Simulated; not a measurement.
In plane-wave PAW r²SCAN, ScCuO$_{2}$ in the trigonal phase (R-3m; Sc on 3b, Cu on 3a, O on 6c) relaxes to a = 3.216 Å, c = 17.032 Å. Sc has 6 nearest neighbours from 2.12 Å (octahedral); Cu has 2 nearest neighbours from 1.82 Å (linear). Against the elements it lies at -2.58 eV/atom, with no fitted shifts.

It is gapped at this level: 2.47 eV (direct). The valence maximum lies at L and the conduction minimum at L (3 equivalent valleys). The screened hybrid HSE06 puts the gap at 3.64 eV. The electron mass is 0.35, 0.97, 2.0 mₑ (principal values).

An equation-of-state fit gives a bulk modulus of 1430 kbar. Bader charges are Sc +2.09, Cu +0.58, O -1.34 e.

Measured, for comparison: gap (eV) 3.93 [optical gap; temperature not stated; as given in Xiaoming Wang, Weiwei Meng, Yanfa Yan, Journal of Applied Physics (2017), arXiv:1706.03877] against 2.47; HSE06 3.64. The calculation is for a static lattice.

The first step of the workflow began from a Materials Project structure, measured or hypothetical; the Crystallography Open Database files this formula in space group No. 166, but the cells were not matched. Its standing as an ambient phase is unchecked. The cell was relaxed with r²SCAN under the symmetry of its start; its stability against distortions is not shown here. No spin polarisation was allowed. No Hubbard U is applied. The references are the lowest solids computed at this level, not always the standard phases (solids in place of the gases).

Potentials: the later of the program's two PAW sets.
